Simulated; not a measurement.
# BNH (doublet): wave-function methods side by side at distance B1–N2 = 1.234 Å, 6-31G

How much of the correlation energy of BNH (doublet) does each wave-function method recover here?

Computed with an electronic-structure code, Gaussian basis. Level: 6-31G, core rule «outside noble gas», up to 2 orbitals frozen.

To be run: UHF; CCSD(T) on ROHF; CCSD(T) on UHF; BCCD(T) on ROHF; CISD; CCSDT(Q) on ROHF; CCSDT(Q) on UHF; CISDTQ; CCSDTQ on ROHF; CASSCF and MRCISD+Q, 3 electrons in 3 orbitals; CASSCF and NEVPT2, 3 electrons in 3 orbitals; CASSCF and MRCISD+Q, 9 electrons in 9 orbitals; CASSCF and NEVPT2, 9 electrons in 9 orbitals; Full CI.

24 further runs of the same task are left out: 5 for a known fault of the program, 16 that didn't finish, 3 set aside as unsound or not needed.

## Step 1: The geometry

The geometry derives from a PBE0/def2-TZVP stationary point (not a proven minimum). One bond is set to the value named and the two fragments are kept rigid.

3 atoms, charge 0, spin multiplicity 2.

Atoms are counted from 1 here; the program's logs count them from 0.

Bond lengths: B1–N2 1.234 Å, N2–H3 0.993 Å. Angles: B1–N2–H3 180.0°.

In the tables R marks a restricted open-shell determinant and U an unrestricted one; 'valence' is the active space of 9 electrons in 9 orbitals; 'pair' is the active space of 3 electrons in 3 orbitals; energies count from the table's Hartree-Fock row.

## Step 2: UHF

The input, in.yaml:

```yaml
crystal:
  periodic: [false, false, false]
  atoms:
    - {symbol: B, position_ang: [0.000000, 0.000000, 1.153245]}
    - {symbol: N, position_ang: [0.000000, 0.000000, -0.080303]}
    - {symbol: H, position_ang: [0.000000, 0.000000, -1.072942]}
basis:
  gaussian: {orbitals: 6-31G}
magnetization: {spin_polarized: true, initial_magnetization: 1}
hamiltonian: {xc: hf}
output: {orbitals: {seedname: orbitals}}
```

Command:

```
dft run in.yaml --threads 1 --pin off --events-out ev --progress --plain --max-ram 2393MiB
```

The program printed:

```text
Functional definition: HF
  name "HF"
  cite "Fock, Z. Phys. 61, 126 (1930) doi:10.1007/BF01340294"
  parent pbe
  exchange = exact_x
  correlation = 0
290 factors; integrals over basis functions are off by at most 1.8e-4 eV
mean field evaluation 1: about -2163.0919 eV, gradient 2.5e1 eV
mean field evaluation 2: about -2163.0953 eV, gradient 2.5e1 eV
mean field evaluation 4: about -2166.4284 eV, gradient 2.7e0 eV
mean field evaluation 8: about -2166.6613 eV, gradient 2.4e-1 eV
mean field evaluation 16: about -2164.0728 eV, gradient 1.4e0 eV
mean field -2166.66375140 eV, -79.6234242464 hartree, gradient 1.3e-5 eV, S^2 0.871259; 0 other end points of the search recorded, 0 dependent functions left out
reference -2166.66375140 eV, -79.6234242464 hartree; 7, 6 occupied and 13, 14 virtual orbitals, 290 factors
Total energy: -2166.66375140 eV, -79.6234242464 hartree
```

Run time: 0.61 s. Hardware: 1 thread of Arm Neoverse V2, shared host.

From the report: ⟨S²⟩ of the determinant 0.871 (pure doublet: 0.75).

## Step 3: CCSD(T) on ROHF

in.yaml, as its differences from that of step 2:

```diff
@@ -8,4 +8,3 @@
   gaussian: {orbitals: 6-31G}
-magnetization: {spin_polarized: true, initial_magnetization: 1}
-hamiltonian: {xc: hf}
-output: {orbitals: {seedname: orbitals}}
+magnetization: {spin_polarized: false, initial_magnetization: 1}
+correlation: {method: ccsd_t, electrons: outside_noble_gas}
```

Same command.

The program printed, shortened:

```text
Functional definition: HF
  name "HF"
  cite "Fock, Z. Phys. 61, 126 (1930) doi:10.1007/BF01340294"
  parent pbe
[...]
290 factors; integrals over basis functions are off by at most 1.8e-4 eV
[...]
mean field -2166.49280278 eV, -79.6171420007 hartree, gradient 1.4e-6 eV, S^2 0.750000; 4 other end points of the search recorded, 0 dependent functions left out
[...]
determinant -2166.49280278 eV, -79.6171420007 hartree, with singles and doubles -2171.06795802 eV, -79.7852758543 hartree
determinant -2164.07299400 eV, -79.5282156681 hartree, with singles and doubles -2167.92162957 eV, -79.6696504166 hartree
2 core orbitals not correlated: weight in the atoms' cores, before any rotation towards them, 1.000 or more for the frozen orbitals, at most 0.000 for the correlated occupied ones
reference -2166.49280278 eV, -79.6171420007 hartree; 5, 4 occupied and 13, 14 virtual orbitals, 290 factors
second order -4.22883983 eV of doubles, -0.02874779 eV of singles
cycle   1  -4.57526136 eV  change   -1.1e-4 eV  update   1.4e-3
[...]
cycle   7  -4.57659540 eV  change   -2.1e-7 eV  update   2.8e-6
perturbative correction -0.16265131 eV, -0.0059773253 hartree
Total energy: -2171.23204949 eV, -79.7913061048 hartree
```

Run time: 0.39 s. Hardware: 1 thread of Arm Neoverse V2, shared host.

From the report: correlation -4.7392 eV; T1 0.033; largest double amplitude 0.09.

## Step 4: CCSD(T) on UHF

in.yaml, as its differences from that of step 3:

```diff
@@ -8,3 +8,3 @@
   gaussian: {orbitals: 6-31G}
-magnetization: {spin_polarized: false, initial_magnetization: 1}
+magnetization: {spin_polarized: true, initial_magnetization: 1}
 correlation: {method: ccsd_t, electrons: outside_noble_gas}
```

Same command.

The program printed, shortened:

```text
Functional definition: HF
  name "HF"
  cite "Fock, Z. Phys. 61, 126 (1930) doi:10.1007/BF01340294"
  parent pbe
[...]
290 factors; integrals over basis functions are off by at most 1.8e-4 eV
[...]
mean field -2166.66375140 eV, -79.6234242464 hartree, gradient 9.1e-6 eV, S^2 0.871259; 5 other end points of the search recorded, 0 dependent functions left out
determinant -2166.66375140 eV, -79.6234242464 hartree, with singles and doubles -2171.06705531 eV, -79.7852426804 hartree
determinant -2164.12210499 eV, -79.5300204636 hartree, with singles and doubles -2167.92258840 eV, -79.6696856529 hartree
2 core orbitals not correlated: weight in the atoms' cores, before any rotation towards them, 1.000 or more for the frozen orbitals, at most 0.000 for the correlated occupied ones
reference -2166.66375140 eV, -79.6234242464 hartree; 5, 4 occupied and 13, 14 virtual orbitals, 290 factors
second order -4.03901072 eV of doubles, -0.00000000 eV of singles
cycle   1  -4.40316250 eV  change    1.4e-4 eV  update   1.7e-3
[...]
cycle   8  -4.40492713 eV  change    6.0e-7 eV  update   3.0e-6
perturbative correction -0.15259797 eV, -0.0056078718 hartree
Total energy: -2171.22127650 eV, -79.7909102047 hartree
```

It took 0.45 s on 1 thread of Arm Neoverse V2, shared host.

From the report: ⟨S²⟩ of the determinant 0.871 (pure doublet: 0.75); correlation -4.5575 eV; T1 0.034; largest double amplitude 0.08.

## Step 5: BCCD(T) on ROHF

in.yaml, as its differences from that of step 4:

```diff
@@ -8,3 +8,3 @@
   gaussian: {orbitals: 6-31G}
-magnetization: {spin_polarized: true, initial_magnetization: 1}
-correlation: {method: ccsd_t, electrons: outside_noble_gas}
+magnetization: {spin_polarized: false, initial_magnetization: 1}
+correlation: {method: bccd_t, electrons: outside_noble_gas}
```

The command is unchanged.

The program printed, shortened:

```text
Functional definition: HF
  name "HF"
  cite "Fock, Z. Phys. 61, 126 (1930) doi:10.1007/BF01340294"
  parent pbe
[...]
290 factors; integrals over basis functions are off by at most 1.8e-4 eV
[...]
mean field -2166.49280278 eV, -79.6171420007 hartree, gradient 1.4e-6 eV, S^2 0.750000; 4 other end points of the search recorded, 0 dependent functions left out
[...]
determinant -2166.49280278 eV, -79.6171420007 hartree, with singles and doubles -2171.06795802 eV, -79.7852758543 hartree
determinant -2164.07299400 eV, -79.5282156681 hartree, with singles and doubles -2167.92162957 eV, -79.6696504166 hartree
2 core orbitals not correlated: weight in the atoms' cores, before any rotation towards them, 1.000 or more for the frozen orbitals, at most 0.000 for the correlated occupied ones
reference -2166.49280278 eV, -79.6171420007 hartree; 5, 4 occupied and 13, 14 virtual orbitals, 290 factors
second order -4.22883983 eV of doubles, -0.02874779 eV of singles
cycle   1  -4.54538936 eV  change    3.0e-2 eV  update   2.3e-2
[...]
cycle  11  -4.54663956 eV  change    4.6e-6 eV  update   1.7e-6
perturbative correction -0.18758732 eV, -0.0068937068 hartree
Total energy: -2171.22702966 eV, -79.7911216296 hartree
```

Wall time 0.51 s (1 thread of Arm Neoverse V2, shared host).

From the report: correlation -4.7342 eV; largest double amplitude 0.08.

## Step 6: CISD

in.yaml, as its differences from that of step 5:

```diff
@@ -9,2 +9,2 @@
 magnetization: {spin_polarized: false, initial_magnetization: 1}
-correlation: {method: bccd_t, electrons: outside_noble_gas}
+correlation: {active_space: {ras: {orbitals: [4, 1, 13], electrons: 9, max_holes: 2, max_particles: 2}, fixed_orbitals: true}}
```

Launched as before.

The program printed:

```text
Functional definition: HF
  name "HF"
  cite "Fock, Z. Phys. 61, 126 (1930) doi:10.1007/BF01340294"
  parent pbe
  exchange = exact_x
  correlation = 0
290 factors; integrals over basis functions are off by at most 1.8e-4 eV
mean field evaluation 1: about -2163.1467 eV, gradient 3.3e1 eV
mean field evaluation 2: about -2163.1499 eV, gradient 3.3e1 eV
mean field evaluation 4: about -2166.4552 eV, gradient 2.3e0 eV
mean field evaluation 8: about -2166.4928 eV, gradient 5.8e-5 eV
mean field evaluation 16: about -2164.0730 eV, gradient 1.6e-4 eV
mean field -2166.49280278 eV, -79.6171420007 hartree, gradient 1.4e-6 eV, S^2 0.750000; 4 other end points of the search recorded, 0 dependent functions left out
reference -2166.49280278 eV, -79.6171420007 hartree; 7, 6 occupied and 13, 14 virtual orbitals, 290 factors
state -2170.79108788 eV, -79.7751010644 hartree
Total energy: -2170.79108788 eV, -79.7751010644 hartree
```

Wall time 0.45 s (1 thread of Arm Neoverse V2, shared host).

From the report: 2,084 determinants.

## Step 7: CCSDT(Q) on ROHF

in.yaml, as its differences from that of step 6:

```diff
@@ -9,2 +9,2 @@
 magnetization: {spin_polarized: false, initial_magnetization: 1}
-correlation: {active_space: {ras: {orbitals: [4, 1, 13], electrons: 9, max_holes: 2, max_particles: 2}, fixed_orbitals: true}}
+correlation: {method: ccsdt_q, electrons: outside_noble_gas}
```

Same command.

The program printed, shortened:

```text
Functional definition: HF
  name "HF"
  cite "Fock, Z. Phys. 61, 126 (1930) doi:10.1007/BF01340294"
  parent pbe
[...]
452 factors; integrals over basis functions are off by at most 1.1e-7 eV
[...]
mean field -2166.49285527 eV, -79.6171439297 hartree, gradient 1.4e-6 eV, S^2 0.750000; 4 other end points of the search recorded, 0 dependent functions left out
[...]
determinant -2166.49285527 eV, -79.6171439297 hartree, with singles and doubles -2171.06800764 eV, -79.7852776780 hartree
determinant -2164.07303082 eV, -79.5282170212 hartree, with singles and doubles -2167.92166940 eV, -79.6696518803 hartree
2 core orbitals not correlated: weight in the atoms' cores, before any rotation towards them, 1.000 or more for the frozen orbitals, at most 0.000 for the correlated occupied ones
reference -2166.49285527 eV, -79.6171439297 hartree; 5, 4 occupied and 13, 14 virtual orbitals, 452 factors
second order -4.22886139 eV of doubles, -0.02874792 eV of singles
cycle   1  -4.23563136 eV  change    2.4e-2 eV  update   9.9e-2
[...]
cycle  15  -4.75851192 eV  change    4.1e-7 eV  update   6.8e-7
perturbative correction -0.01011177 eV, -0.0003716008 hartree
Total energy: -2171.26147897 eV, -79.7923876182 hartree
```

Wall time 2.9 s (1 thread of Arm Neoverse V2, shared host).

From the report: correlation -4.7686 eV; T1 0.030; largest double amplitude 0.09.

## Step 8: CCSDT(Q) on UHF

in.yaml, as its differences from that of step 7:

```diff
@@ -8,3 +8,3 @@
   gaussian: {orbitals: 6-31G}
-magnetization: {spin_polarized: false, initial_magnetization: 1}
+magnetization: {spin_polarized: true, initial_magnetization: 1}
 correlation: {method: ccsdt_q, electrons: outside_noble_gas}
```

The command is unchanged.

The program printed, shortened:

```text
Functional definition: HF
  name "HF"
  cite "Fock, Z. Phys. 61, 126 (1930) doi:10.1007/BF01340294"
  parent pbe
[...]
452 factors; integrals over basis functions are off by at most 1.1e-7 eV
[...]
mean field -2166.66380248 eV, -79.6234261235 hartree, gradient 9.1e-6 eV, S^2 0.871257; 5 other end points of the search recorded, 0 dependent functions left out
determinant -2166.66380248 eV, -79.6234261235 hartree, with singles and doubles -2171.06710456 eV, -79.7852444905 hartree
determinant -2164.12214083 eV, -79.5300217810 hartree, with singles and doubles -2167.92262857 eV, -79.6696871290 hartree
2 core orbitals not correlated: weight in the atoms' cores, before any rotation towards them, 1.000 or more for the frozen orbitals, at most 0.000 for the correlated occupied ones
reference -2166.66380248 eV, -79.6234261235 hartree; 5, 4 occupied and 13, 14 virtual orbitals, 452 factors
second order -4.03903431 eV of doubles, -0.00000000 eV of singles
cycle   1  -4.04920181 eV  change   -1.0e-2 eV  update   8.7e-2
[...]
cycle  16  -4.58651248 eV  change    3.2e-7 eV  update   4.3e-7
perturbative correction -0.01489480 eV, -0.0005473738 hartree
Total energy: -2171.26520976 eV, -79.7925247223 hartree
```

Run time: 2.9 s. Hardware: 1 thread of Arm Neoverse V2, shared host.

From the report: ⟨S²⟩ of the determinant 0.871 (pure doublet: 0.75); correlation -4.6014 eV; T1 0.035; largest double amplitude 0.09.

## Step 9: CISDTQ

in.yaml, as its differences from that of step 8:

```diff
@@ -8,3 +8,3 @@
   gaussian: {orbitals: 6-31G}
-magnetization: {spin_polarized: true, initial_magnetization: 1}
-correlation: {method: ccsdt_q, electrons: outside_noble_gas}
+magnetization: {spin_polarized: false, initial_magnetization: 1}
+correlation: {active_space: {ras: {orbitals: [4, 1, 13], electrons: 9, max_holes: 4, max_particles: 4}, fixed_orbitals: true}}
```

Launched as before.

The program printed:

```text
Functional definition: HF
  name "HF"
  cite "Fock, Z. Phys. 61, 126 (1930) doi:10.1007/BF01340294"
  parent pbe
  exchange = exact_x
  correlation = 0
290 factors; integrals over basis functions are off by at most 1.8e-4 eV
mean field evaluation 1: about -2163.1467 eV, gradient 3.3e1 eV
mean field evaluation 2: about -2163.1499 eV, gradient 3.3e1 eV
mean field evaluation 4: about -2166.4552 eV, gradient 2.3e0 eV
mean field evaluation 8: about -2166.4928 eV, gradient 5.8e-5 eV
mean field evaluation 16: about -2164.0730 eV, gradient 1.6e-4 eV
mean field -2166.49280278 eV, -79.6171420007 hartree, gradient 1.4e-6 eV, S^2 0.750000; 4 other end points of the search recorded, 0 dependent functions left out
reference -2166.49280278 eV, -79.6171420007 hartree; 7, 6 occupied and 13, 14 virtual orbitals, 290 factors
state -2171.23652782 eV, -79.7914706804 hartree
Total energy: -2171.23652782 eV, -79.7914706804 hartree
```

Run time: 3.7 s. Hardware: 1 thread of Arm Neoverse V2, shared host.

From the report: 254,032 determinants.

## Step 10: CCSDTQ on ROHF

in.yaml, as its differences from that of step 9:

```diff
@@ -9,2 +9,2 @@
 magnetization: {spin_polarized: false, initial_magnetization: 1}
-correlation: {active_space: {ras: {orbitals: [4, 1, 13], electrons: 9, max_holes: 4, max_particles: 4}, fixed_orbitals: true}}
+correlation: {method: ccsdtq, electrons: outside_noble_gas}
```

Same command.

The program printed, shortened:

```text
Functional definition: HF
  name "HF"
  cite "Fock, Z. Phys. 61, 126 (1930) doi:10.1007/BF01340294"
  parent pbe
[...]
452 factors; integrals over basis functions are off by at most 1.1e-7 eV
[...]
mean field -2166.49285527 eV, -79.6171439297 hartree, gradient 1.4e-6 eV, S^2 0.750000; 4 other end points of the search recorded, 0 dependent functions left out
[...]
determinant -2166.49285527 eV, -79.6171439297 hartree, with singles and doubles -2171.06800764 eV, -79.7852776780 hartree
determinant -2164.07303082 eV, -79.5282170212 hartree, with singles and doubles -2167.92166940 eV, -79.6696518803 hartree
2 core orbitals not correlated: weight in the atoms' cores, before any rotation towards them, 1.000 or more for the frozen orbitals, at most 0.000 for the correlated occupied ones
reference -2166.49285527 eV, -79.6171439297 hartree; 5, 4 occupied and 13, 14 virtual orbitals, 452 factors
second order -4.22886139 eV of doubles, -0.02874792 eV of singles
cycle   1  -4.23563136 eV  change    2.4e-2 eV  update   9.9e-2
[...]
cycle  19  -4.76694571 eV  change   -3.9e-7 eV  update   1.8e-7
Total energy: -2171.25980098 eV, -79.7923259533 hartree
```

Wall time 28 s (1 thread of Arm Neoverse V2, shared host); peak memory 0.3 GiB.

From the report: correlation -4.7669 eV; T1 0.030; largest double amplitude 0.09.

## Step 11: CASSCF and MRCISD+Q, 3 electrons in 3 orbitals

in.yaml, as its differences from that of step 10:

```diff
@@ -9,2 +9,2 @@
 magnetization: {spin_polarized: false, initial_magnetization: 1}
-correlation: {method: ccsdtq, electrons: outside_noble_gas}
+correlation: {method: fic_mrcisd_q, electrons: outside_noble_gas, active_space: {window: {electrons: 3, orbitals: 3}}}
```

Launched as before.

The program printed, shortened:

```text
Functional definition: HF
  name "HF"
  cite "Fock, Z. Phys. 61, 126 (1930) doi:10.1007/BF01340294"
  parent pbe
[...]
290 factors; integrals over basis functions are off by at most 1.8e-4 eV
[...]
mean field -2166.49280278 eV, -79.6171420007 hartree, gradient 1.4e-6 eV, S^2 0.750000; 4 other end points of the search recorded, 0 dependent functions left out
reference -2166.49280278 eV, -79.6171420007 hartree; 7, 6 occupied and 13, 14 virtual orbitals, 290 factors
state -2167.11504937 eV, -79.6400091411 hartree
contracted CI cycle   1: correlation 0.00000000 eV, 0.0000000000 hartree, residual 1.65e1 eV
contracted CI cycle   2: correlation -3.50378134 eV, -0.1287615891 hartree, residual 3.54e0 eV
contracted CI cycle   3: correlation -3.75331971 eV, -0.1379319551 hartree, residual 1.07e0 eV
contracted CI cycle   4: correlation -3.77727981 eV, -0.1388124727 hartree, residual 2.87e-1 eV
contracted CI cycle   5: correlation -3.77903345 eV, -0.1388769177 hartree, residual 9.53e-2 eV
contracted CI cycle   6: correlation -3.77920021 eV, -0.1388830461 hartree, residual 3.14e-2 eV
contracted CI cycle   7: correlation -3.77921823 eV, -0.1388837082 hartree, residual 8.80e-3 eV
contracted CI cycle   8: correlation -3.77921978 eV, -0.1388837651 hartree, residual 2.92e-3 eV
contracted CI cycle   9: correlation -3.77921994 eV, -0.1388837713 hartree, residual 9.01e-4 eV
contracted CI cycle  10: correlation -3.77921996 eV, -0.1388837719 hartree, residual 2.43e-4 eV
state -2167.11504937 eV, -79.6400091411 hartree; corrected -2171.18061751 eV, -79.7894160146 hartree
Total energy: -2171.18061751 eV, -79.7894160146 hartree
```

It took 0.48 s on 1 thread of Arm Neoverse V2, shared host.

From the report: 5 determinants; active occupations 1.94, 1.00, 0.06.

## Step 12: CASSCF and NEVPT2, 3 electrons in 3 orbitals

in.yaml, as its differences from that of step 11:

```diff
@@ -9,2 +9,2 @@
 magnetization: {spin_polarized: false, initial_magnetization: 1}
-correlation: {method: fic_mrcisd_q, electrons: outside_noble_gas, active_space: {window: {electrons: 3, orbitals: 3}}}
+correlation: {method: sc_nevpt2, electrons: outside_noble_gas, active_space: {window: {electrons: 3, orbitals: 3}}}
```

Same command.

The program printed:

```text
Functional definition: HF
  name "HF"
  cite "Fock, Z. Phys. 61, 126 (1930) doi:10.1007/BF01340294"
  parent pbe
  exchange = exact_x
  correlation = 0
290 factors; integrals over basis functions are off by at most 1.8e-4 eV
mean field evaluation 1: about -2163.1467 eV, gradient 3.3e1 eV
mean field evaluation 2: about -2163.1499 eV, gradient 3.3e1 eV
mean field evaluation 4: about -2166.4552 eV, gradient 2.3e0 eV
mean field evaluation 8: about -2166.4928 eV, gradient 5.8e-5 eV
mean field evaluation 16: about -2164.0730 eV, gradient 1.6e-4 eV
mean field -2166.49280278 eV, -79.6171420007 hartree, gradient 1.4e-6 eV, S^2 0.750000; 4 other end points of the search recorded, 0 dependent functions left out
reference -2166.49280278 eV, -79.6171420007 hartree; 7, 6 occupied and 13, 14 virtual orbitals, 290 factors
state -2167.11504937 eV, -79.6400091411 hartree
state -2167.11504937 eV, -79.6400091411 hartree; corrected -2170.86160010 eV, -79.7776923408 hartree
Total energy: -2170.86160010 eV, -79.7776923408 hartree
```

It took 0.24 s on 1 thread of Arm Neoverse V2, shared host.

From the report: 5 determinants; active occupations 1.94, 1.00, 0.06.

## Step 13: CASSCF and MRCISD+Q, 9 electrons in 9 orbitals

in.yaml, as its differences from that of step 12:

```diff
@@ -9,2 +9,2 @@
 magnetization: {spin_polarized: false, initial_magnetization: 1}
-correlation: {method: sc_nevpt2, electrons: outside_noble_gas, active_space: {window: {electrons: 3, orbitals: 3}}}
+correlation: {method: fic_mrcisd_q, electrons: outside_noble_gas, active_space: {window: {electrons: 9, orbitals: 9}, shells: [{species: B, l: s, shell: 2}, {species: B, l: p, shell: 2}, {species: H, l: s, shell: 1}, {species: "N", l: s, shell: 2}, {species: "N", l: p, shell: 2}]}}
```

The command is unchanged.

The program printed, shortened:

```text
Functional definition: HF
  name "HF"
  cite "Fock, Z. Phys. 61, 126 (1930) doi:10.1007/BF01340294"
  parent pbe
[...]
452 factors; integrals over basis functions are off by at most 1.1e-7 eV
[...]
mean field -2166.49285527 eV, -79.6171439297 hartree, gradient 1.4e-6 eV, S^2 0.750000; 4 other end points of the search recorded, 0 dependent functions left out
reference -2166.49285527 eV, -79.6171439297 hartree; 7, 6 occupied and 13, 14 virtual orbitals, 452 factors
state -2170.15370859 eV, -79.7516778075 hartree
contracted CI cycle   1: correlation 0.00000000 eV, 0.0000000000 hartree, residual 7.99e0 eV
contracted CI cycle   2: correlation -1.00047313 eV, -0.0367667094 hartree, residual 1.82e0 eV
contracted CI cycle   3: correlation -1.04819611 eV, -0.0385204964 hartree, residual 3.98e-1 eV
contracted CI cycle   4: correlation -1.05036566 eV, -0.0386002260 hartree, residual 1.11e-1 eV
contracted CI cycle   5: correlation -1.05052818 eV, -0.0386061984 hartree, residual 2.82e-2 eV
contracted CI cycle   6: correlation -1.05053926 eV, -0.0386066057 hartree, residual 7.42e-3 eV
contracted CI cycle   7: correlation -1.05054000 eV, -0.0386066329 hartree, residual 1.98e-3 eV
contracted CI cycle   8: correlation -1.05054005 eV, -0.0386066347 hartree, residual 4.68e-4 eV
state -2170.15370859 eV, -79.7516778075 hartree; corrected -2171.22565582 eV, -79.7910711416 hartree
Total energy: -2171.22565582 eV, -79.7910711416 hartree
Checks for a lower state left out: starts, orbital_swaps
```

Wall time 3.5 s (1 thread of Arm Neoverse V2, shared host); peak memory 0.31 GiB.

From the report: 4,076 determinants; active occupations 1.98, 1.98, 1.95, 1.95, 1.00, 0.05, 0.05, 0.02, 0.02.

(Continued in part 2 of 2.)
